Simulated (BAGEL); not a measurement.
# CH2F2 (difluoromethane): HF/aug-cc-pVDZ (density fitting with qzvpp-jkfit)

What is the vertical electron affinity of CH2F2 (difluoromethane) at HF/aug-cc-pVDZ (density fitting with qzvpp-jkfit)? 

The calculation is run with BAGEL 1.2.2.

16 further runs of the same task are left out: 16 set aside as unsound or not needed.

**The experiment to reproduce.**

NIST CCCBDB quotes, for the gas: dipole moment 1.97 D.

The results are compared with them further down.

**1. The structure to begin with**

CH2F2: 5 atoms, total charge 0, spin state singlet. As SMILES, `FCF`. The coordinates come from a PBE0-D4/def2-TZVP relaxation.

Bond lengths: F1–C2 1.351 Å, C2–F3 1.351 Å, C2–H4 1.093 Å, C2–H5 1.094 Å. Angles: F1–C2–F3 108.6°, F1–C2–H4 108.8°, F1–C2–H5 108.8°, F3–C2–H4 108.8°, F3–C2–H5 108.8°, H4–C2–H5 113.0°.

**2. The energy at HF/aug-cc-pVDZ (density fitting with qzvpp-jkfit)**

Input file hf.json:

```json
{ "bagel" : [

{
  "title" : "molecule",
  "basis" : "aug-cc-pvdz.json",
  "df_basis" : "qzvpp-jkfit",
  "angstrom" : true,
  "geometry" : [
    { "atom" : "F", "xyz" : [   -1.073300,    0.191200,    0.698300 ] },
    { "atom" : "C", "xyz" : [    0.010100,   -0.016900,   -0.082300 ] },
    { "atom" : "F", "xyz" : [    1.090500,   -0.179200,    0.713200 ] },
    { "atom" : "H", "xyz" : [   -0.142700,   -0.932900,   -0.659500 ] },
    { "atom" : "H", "xyz" : [    0.165300,    0.864200,   -0.711100 ] }
  ]
},
{ "title" : "hf" },
{ "title" : "print", "file" : "orbitals.molden", "orbitals" : true }

]}
```

The basis set aug-cc-pVDZ is read from a file made from the Basis Set Exchange's data (not shown).

Launch:

```bash
$ BAGEL_NUM_THREADS=1 BAGEL hf.json > hf.out
```

Output:

```text
* using 1 threads per process

  ===============================================================
  ===============================================================

  *** Geometry ***

  { "atom" : "F", "xyz" : [     -2.028243,      0.361316,      1.319596 ] },
  { "atom" : "C", "xyz" : [      0.019086,     -0.031936,     -0.155524 ] },
  { "atom" : "F", "xyz" : [      2.060746,     -0.338639,      1.347753 ] },
  { "atom" : "H", "xyz" : [     -0.269664,     -1.762926,     -1.246274 ] },
  { "atom" : "H", "xyz" : [      0.312372,      1.633101,     -1.343784 ] },

  Number of auxiliary basis functions:      265

  Since a DF basis is specified, we compute 2- and 3-index integrals:
    o Being stored without compression. Storage requirement is 0.016 GB

  Number of basis functions:       87
  Number of electrons      :       26

    * METHOD: MOLECULE                             0.07

  *** RHF ***

  === Nuclear Repulsion ===
    77.4682105308

      * DIIS with orbital gradients will be used.

  === RHF iteration (aug-cc-pvdz.json) ===
      0       -237.73147242          0.01729636           0.02
      1       -237.86265411          0.01269350           0.02
      2       -237.93027606          0.00159607           0.02
      3       -237.93157459          0.00045644           0.02
      4       -237.93164730          0.00011532           0.02
      5       -237.93166014          0.00002405           0.02
      6       -237.93166074          0.00000425           0.02
      7       -237.93166076          0.00000055           0.02
      8       -237.93166076          0.00000012           0.02
      9       -237.93166076          0.00000003           0.02
     10       -237.93166076          0.00000001           0.02
     11       -237.93166076          0.00000000           0.02
    * SCF iteration converged.

    * Permanent dipole moment:
           (   -0.001615,     0.024900,     0.856133) a.u.

    * METHOD: HF                                   0.27

    * METHOD: PRINT                                0.02

  ===============================================================
```

It took 0.89 s on 1 thread of AMD EPYC 9R14 (Zen 4), shared host; peak memory 0.08 GiB.

**3. The doublet anion, same level**

Input file input.json:

```json
{ "bagel" : [

{
  "title" : "molecule",
  "basis" : "aug-cc-pvdz.json",
  "df_basis" : "qzvpp-jkfit",
  "angstrom" : true,
  "geometry" : [
    { "atom" : "F", "xyz" : [      -1.073300,       0.191200,       0.698300 ] },
    { "atom" : "C", "xyz" : [       0.010100,      -0.016900,      -0.082300 ] },
    { "atom" : "F", "xyz" : [       1.090500,      -0.179200,       0.713200 ] },
    { "atom" : "H", "xyz" : [      -0.142700,      -0.932900,      -0.659500 ] },
    { "atom" : "H", "xyz" : [       0.165300,       0.864200,      -0.711100 ] }
  ]
},

{ "title" : "uhf", "charge" : -1, "nopen" : 1 },

{ "title" : "print", "file" : "orbitals.molden", "orbitals" : true }

]}
```

The basis set aug-cc-pVDZ is read from a file made from the Basis Set Exchange's data (not shown).

Launch:

```bash
$ BAGEL_NUM_THREADS=1 BAGEL input.json > input.out
```

Output:

```text
* using 1 threads per process

  ===============================================================
  ===============================================================

  *** Geometry ***

  { "atom" : "F", "xyz" : [     -2.028243,      0.361316,      1.319596 ] },
  { "atom" : "C", "xyz" : [      0.019086,     -0.031936,     -0.155524 ] },
  { "atom" : "F", "xyz" : [      2.060746,     -0.338639,      1.347753 ] },
  { "atom" : "H", "xyz" : [     -0.269664,     -1.762926,     -1.246274 ] },
  { "atom" : "H", "xyz" : [      0.312372,      1.633101,     -1.343784 ] },

  Number of auxiliary basis functions:      265

  Since a DF basis is specified, we compute 2- and 3-index integrals:
    o Being stored without compression. Storage requirement is 0.016 GB

  Number of basis functions:       87
  Number of electrons      :       26

    * METHOD: MOLECULE                             0.08

  *** Open-shell HF ***

  === Nuclear Repulsion ===
    77.4682105308

      * DIIS with orbital gradients will be used.

  === UHF iteration (aug-cc-pvdz.json) ===
      0       -237.42925447          0.04235872           0.04
      1       -237.70252375          0.04342239           0.04
      2       -237.85130729          0.01753400           0.04
      3       -237.89609173          0.00369031           0.04
      4       -237.89779423          0.00070188           0.04
      5       -237.89805566          0.00017593           0.04
      6       -237.89809957          0.00006482           0.04
      7       -237.89811177          0.00002648           0.04
      8       -237.89811404          0.00001317           0.04
      9       -237.89811471          0.00000381           0.04
     10       -237.89811476          0.00000084           0.04
     11       -237.89811476          0.00000033           0.04
     12       -237.89811476          0.00000012           0.04
     13       -237.89811476          0.00000004           0.04
     14       -237.89811476          0.00000002           0.04
     15       -237.89811476          0.00000001           0.04
     16       -237.89811476          0.00000001           0.04
    * SCF iteration converged.

    * S^2 (UHF) is 0.7501

    * Permanent dipole moment:
           (    0.005669,    -0.086570,    -2.966146) a.u.

    * METHOD: UHF                                  0.75

    * METHOD: PRINT                                0.02

  ===============================================================
```

Wall time 1.3 s (1 thread of AMD EPYC 9R14 (Zen 4), shared host); peak memory 0.08 GiB.

**4. What came out**

Level: HF/aug-cc-pVDZ (density fitting with qzvpp-jkfit).

| quantity | value |
| --- | --- |
| singlet CH2F2: total energy | -237.93166 Eh |
| singlet CH2F2: dipole moment | 2.18 D |
| singlet CH2F2: HOMO energy | -14.56 eV |
| singlet CH2F2: LUMO energy | 0.93 eV |
| singlet CH2F2: HOMO–LUMO gap | 15.50 eV |
| doublet anion: total energy | -237.89811 Eh |
| doublet anion: ⟨S²⟩ | 0.750 |
| vertical electron affinity (to the doublet anion) | -0.913 eV |

In words: The anion lies 0.91 eV (88.1 kJ/mol) above the neutral: the electron isn't bound at this level, and such a value depends on the basis. Hartree–Fock misses the correlation that binds many anions. At HF/aug-cc-pVDZ: The measured dipole moment is 1.97 D (NIST CCCBDB); the computed value is 0.21 D (11 %) too high.
